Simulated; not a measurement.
# BH2 (doublet): correlated methods under varied settings at distance B1–H2 = 0.962 Å

What do other methods and options give for BH2 (doublet) at this geometry, and how long do they take?

The runs use an electronic-structure code, Gaussian basis; the settings change from run to run.

15 further runs of the same task are left out: 11 that didn't finish, 4 set aside as unsound or not needed.

## 1. The system

The geometry derives from a PBE0/def2-TZVP stationary point (not a proven minimum). One bond is set to the value named and the two fragments are kept rigid.

3 atoms, charge 0, spin multiplicity 2.

Atoms are counted from 1 here; the program's logs count them from 0.

Bond lengths: B1–H2 0.962 Å, B1–H3 1.191 Å. Angles: H2–B1–H3 129.4°.

## 2. CCSDT on UHF/6-31G*

The input, in.yaml:

```yaml
crystal:
  periodic: [false, false, false]
  atoms:
    - {symbol: B, position_ang: [0.000000, -0.072308, -0.016288]}
    - {symbol: H, position_ang: [0.000000, 0.338793, -0.886023]}
    - {symbol: H, position_ang: [0.000000, 0.436765, 1.060720]}
basis:
  gaussian: {orbitals: "6-31G*"}
magnetization: {spin_polarized: true, initial_magnetization: 1}
correlation: {method: ccsdt, electrons: outside_noble_gas}
scf: {omitted_lower_state_checks: [cluster_reference]}
```

Command:

```sh
dft run in.yaml --threads 1 --pin off --events-out ev --progress --plain --max-ram 2393MiB
```

Output (excerpt; [...] marks lines left out):

```text
Functional definition: HF
  name "HF"
  cite "Fock, Z. Phys. 61, 126 (1930) doi:10.1007/BF01340294"
  parent pbe
[...]
326 factors; integrals over basis functions are off by at most 1.7e-7 eV
[...]
mean field -699.69666932 eV, -25.7133783261 hartree, gradient 1.8e-6 eV, S^2 0.752470; 2 other end points of the search recorded, 0 dependent functions left out
1 core orbitals not correlated: weight in the atoms' cores, before any rotation towards them, 1.000 or more for the frozen orbitals, at most 0.000 for the correlated occupied ones
reference -699.69666932 eV, -25.7133783261 hartree; 3, 2 occupied and 15, 16 virtual orbitals, 326 factors
second order -1.47137901 eV of doubles, -0.00000000 eV of singles
cycle   1  -1.77199353 eV  change   -3.0e-1 eV  update   3.8e-2
[...]
cycle  12  -1.92237141 eV  change    2.3e-7 eV  update   3.4e-7
Total energy: -701.61904073 eV, -25.7840241725 hartree
Checks for a lower state left out: cluster_reference
```

Run time: 0.51 s. Hardware: 1 thread of Arm Neoverse V2, shared host.

From the report: ⟨S²⟩ of the determinant 0.752 (pure doublet: 0.75); correlation -1.9224 eV; T1 0.009; largest double amplitude 0.05.

## 3. NEVPT2(3,4)/6-31G

The input, in.yaml:

```yaml
crystal:
  periodic: [false, false, false]
  atoms:
    - {symbol: B, position_ang: [0.000000, -0.072308, -0.016288]}
    - {symbol: H, position_ang: [0.000000, 0.338793, -0.886023]}
    - {symbol: H, position_ang: [0.000000, 0.436765, 1.060720]}
basis:
  gaussian: {orbitals: 6-31G}
magnetization: {spin_polarized: false, initial_magnetization: 1}
correlation: {method: sc_nevpt2, electrons: outside_noble_gas, active_space: {window: {electrons: 3, orbitals: 4}, states: [{multiplicity: 2, weights: [1, 0.5, 0.5]}]}}
output: {forces: true}
```

The command is unchanged.

Output (excerpt; [...] marks lines left out):

```text
Functional definition: HF
  name "HF"
  cite "Fock, Z. Phys. 61, 126 (1930) doi:10.1007/BF01340294"
  parent pbe
[...]
284 factors; integrals over basis functions are off by at most 9.5e-8 eV
[...]
mean field -699.41499666 eV, -25.7030270468 hartree, gradient 1.4e-6 eV, S^2 0.750000; 2 other end points of the search recorded, 0 dependent functions left out
reference -699.41499666 eV, -25.7030270468 hartree; 4, 3 occupied and 9, 10 virtual orbitals, 284 factors
state -699.74748205 eV, -25.7152456596 hartree
state -698.39330910 eV, -25.6654807213 hartree
state -692.10065335 eV, -25.4342298878 hartree
state -699.74748205 eV, -25.7152456596 hartree; corrected -700.48965609 eV, -25.7425200522 hartree
state -698.39330910 eV, -25.6654807213 hartree; corrected -699.24497044 eV, -25.6967786985 hartree
state -692.10065335 eV, -25.4342298878 hartree; corrected -693.23446101 eV, -25.4758965509 hartree
[...]
Total energy: -698.36468591 eV, -25.6644288384 hartree
Atom 0 at     0.000000    -0.072308    -0.016288 Å, force    -0.000000    -5.142334     9.136988 eV/Å
Atom 1 at     0.000000     0.338793    -0.886023 Å, force     0.000000     4.727391   -10.071369 eV/Å
Atom 2 at     0.000000     0.436765     1.060720 Å, force     0.000000     0.414943     0.934381 eV/Å
Dipole moment:     0.000000     0.051913     0.023467 e Å
```

Wall time 0.18 s (1 thread of Arm Neoverse V2, shared host).

From the report: 12 determinants; active occupations (of the averaged states) 1.73, 0.75, 0.50, 0.02.

## 4. MRCISD+Q(1,6)/6-31++G**

The input, in.yaml:

```yaml
crystal:
  periodic: [false, false, false]
  atoms:
    - {symbol: B, position_ang: [0.000000, -0.072308, -0.016288]}
    - {symbol: H, position_ang: [0.000000, 0.338793, -0.886023]}
    - {symbol: H, position_ang: [0.000000, 0.436765, 1.060720]}
basis:
  gaussian: {orbitals: "6-31++G**"}
magnetization: {spin_polarized: false, initial_magnetization: 1}
correlation: {method: fic_mrcisd_q, electrons: outside_noble_gas, active_space: {window: {electrons: 1, orbitals: 6}}}
```

Same command.

Output (excerpt; [...] marks lines left out):

```text
Functional definition: HF
  name "HF"
  cite "Fock, Z. Phys. 61, 126 (1930) doi:10.1007/BF01340294"
  parent pbe
[...]
278 factors; integrals over basis functions are off by at most 1.2e-3 eV
[...]
mean field -699.79879210 eV, -25.7171312690 hartree, gradient 3.2e-6 eV, S^2 0.750000; 2 other end points of the search recorded, 0 dependent functions left out
reference -699.79879210 eV, -25.7171312690 hartree; 4, 3 occupied and 27, 28 virtual orbitals, 278 factors
state -699.79879210 eV, -25.7171312690 hartree
contracted CI cycle   1: correlation 0.00000000 eV, 0.0000000000 hartree, residual 1.34e1 eV
contracted CI cycle   2: correlation -2.26867922 eV, -0.0833724234 hartree, residual 1.73e0 eV
contracted CI cycle   3: correlation -2.30833791 eV, -0.0848298536 hartree, residual 3.43e-1 eV
contracted CI cycle   4: correlation -2.31042936 eV, -0.0849067131 hartree, residual 9.62e-2 eV
contracted CI cycle   5: correlation -2.31059680 eV, -0.0849128661 hartree, residual 2.98e-2 eV
contracted CI cycle   6: correlation -2.31061158 eV, -0.0849134093 hartree, residual 8.56e-3 eV
contracted CI cycle   7: correlation -2.31061259 eV, -0.0849134465 hartree, residual 1.97e-3 eV
contracted CI cycle   8: correlation -2.31061266 eV, -0.0849134490 hartree, residual 5.11e-4 eV
state -699.79879210 eV, -25.7171312690 hartree; corrected -702.19992772 eV, -25.8053713756 hartree
WARN: 5 active orbitals are nearly empty or full. The corrections depend on them more than the energy does, and are more stable in an active space without them
Total energy: -702.19992772 eV, -25.8053713756 hartree
```

Wall time 0.6 s (1 thread of Arm Neoverse V2, shared host).

From the report: 5 determinants; active occupations 1.00, 0.00, 0.00, 0.00, 0.00, 0.00. The report marks this result as in doubt.

## 5. CCSD(T)/6-31G

The input, in.yaml:

```yaml
crystal:
  periodic: [false, false, false]
  atoms:
    - {symbol: B, position_ang: [0.000000, -0.072308, -0.016288]}
    - {symbol: H, position_ang: [0.000000, 0.338793, -0.886023]}
    - {symbol: H, position_ang: [0.000000, 0.436765, 1.060720]}
basis:
  gaussian: {orbitals: 6-31G}
magnetization: {spin_polarized: false, initial_magnetization: 1}
hamiltonian: {xc: {name: r2SCAN}}
correlation: {method: ccsd_t, electrons: valence}
accuracy: high
```

The command is unchanged.

Output (excerpt; [...] marks lines left out):

```text
Functional definition: r2SCAN
  name "r2SCAN"
  cite "Furness, Kaplan, Ning, Perdew & Sun, J. Phys. Chem. Lett. 11, 8208 (2020) doi:10.1021/acs.jpclett.0c02405"
  cite "Furness, Kaplan, Ning, Perdew & Sun, J. Phys. Chem. Lett. 11, 9248 (2020) doi:10.1021/acs.jpclett.0c03077"
  parent r2scan
[...]
294 factors; integrals over basis functions are off by at most 1.8e-9 eV
[...]
mean field -703.72907563 eV, -25.8615665247 hartree, gradient 2.0e-9 eV, S^2 0.750000; 2 other end points of the search recorded, 0 dependent functions left out
[...]
1 core orbitals not correlated: weight in the atoms' cores, before any rotation towards them, 1.000 or more for the frozen orbitals, at most 0.000 for the correlated occupied ones
reference -699.38039110 eV, -25.7017553159 hartree; 3, 2 occupied and 9, 10 virtual orbitals, 294 factors
second order -0.99753636 eV of doubles, -0.02422759 eV of singles
cycle   1  -1.26614404 eV  change   -2.4e-1 eV  update   3.4e-2
[...]
cycle  19  -1.36955526 eV  change   2.2e-10 eV  update  2.1e-10
perturbative correction -0.01363681 eV, -0.0005011436 hartree
Total energy: -700.76358318 eV, -25.7525866871 hartree
```

Wall time 1.6 s (1 thread of Arm Neoverse V2, shared host).

From the report: correlation -1.3832 eV; T1 0.011; largest double amplitude 0.05. The orbitals are Kohn-Sham ones, so correlation energy and T1 don't compare with those on Hartree-Fock orbitals.

## 6. BCCD on UHF/cc-pVTZ

The input, in.yaml:

```yaml
crystal:
  periodic: [false, false, false]
  atoms:
    - {symbol: B, position_ang: [0.000000, -0.072308, -0.016288]}
    - {symbol: H, position_ang: [0.000000, 0.338793, -0.886023]}
    - {symbol: H, position_ang: [0.000000, 0.436765, 1.060720]}
basis:
  gaussian: {orbitals: cc-pVTZ, point_charges: [{charge: 0.50, position_ang: [3.093, -0.773, 0.093]}]}
magnetization: {spin_polarized: true, initial_magnetization: 1}
correlation: {method: bccd, electrons: outside_noble_gas}
accuracy: high
output: {forces: true}
```

Same command.

Output (excerpt; [...] marks lines left out):

```text
Functional definition: HF
  name "HF"
  cite "Fock, Z. Phys. 61, 126 (1930) doi:10.1007/BF01340294"
  parent pbe
[...]
866 factors; integrals over basis functions are off by at most 2.8e-9 eV
[...]
mean field -700.01730760 eV, -25.7251615656 hartree, gradient 9.3e-8 eV, S^2 0.753645; 4 other end points of the search recorded, 0 dependent functions left out
determinant -700.01730760 eV, -25.7251615656 hartree, with singles and doubles -702.82712559 eV, -25.8284204720 hartree
determinant -698.86841839 eV, -25.6829406659 hartree, with singles and doubles -701.80881159 eV, -25.7909981229 hartree
1 core orbitals not correlated: weight in the atoms' cores, before any rotation towards them, 1.000 or more for the frozen orbitals, at most 0.000 for the correlated occupied ones
reference -700.01730760 eV, -25.7251615656 hartree; 3, 2 occupied and 54, 55 virtual orbitals, 866 factors
second order -2.25447935 eV of doubles, -0.00000000 eV of singles
cycle   1  -2.73509501 eV  change   -2.5e-1 eV  update   1.4e-2
[...]
cycle  26  -2.74028841 eV  change  -1.5e-11 eV  update  2.9e-10
[...]
Total energy: -702.75759601 eV, -25.8258653071 hartree
Atom 0 at     0.000000    -0.072308    -0.016288 Å, force     0.504598    -3.967312     9.296423 eV/Å
Atom 1 at     0.000000     0.338793    -0.886023 Å, force    -0.285187     4.200636    -9.227563 eV/Å
Atom 2 at     0.000000     0.436765     1.060720 Å, force    -0.197293    -0.167957    -0.079572 eV/Å
Dipole moment:    -0.140659     0.131231    -0.036065 e Å
```

It took 11 s on 1 thread of Arm Neoverse V2, shared host; peak memory 0.49 GiB.

From the report: ⟨S²⟩ of the determinant 0.754 (pure doublet: 0.75); correlation -2.7403 eV; largest double amplitude 0.04.

## 7. All runs side by side

 † marks a result that the program doubts.

```tsv
level	correlated	functions	energy (eV)	time
CCSDT on UHF/6-31G*	outside noble gas	19	-701.6190	0.51 s
NEVPT2(3,4)/6-31G (mean of several states)	outside noble gas	13	-698.3647	0.18 s
MRCISD+Q(1,6)/6-31++G** †	outside noble gas	31	-702.1999	0.6 s
CCSD(T)/6-31G (on r2SCAN orbitals)	valence	13	-700.7636	1.6 s
BCCD on UHF/cc-pVTZ (beside a point charge)	outside noble gas	58	-702.7576	11 s
```

## 8. Summary of results

| quantity | value |
| --- | --- |
| runs | 5 |
| quickest | NEVPT2(3,4)/6-31G (mean of several states), 0.18 s |
| slowest | BCCD on UHF/cc-pVTZ (beside a point charge), 11 s |

Total energies in different bases, with other cores or another treatment of relativity can't be set against each other. BCCD on UHF/cc-pVTZ (beside a point charge) took 58 times as long as NEVPT2(3,4)/6-31G (mean of several states); the jobs differ in more than the method.
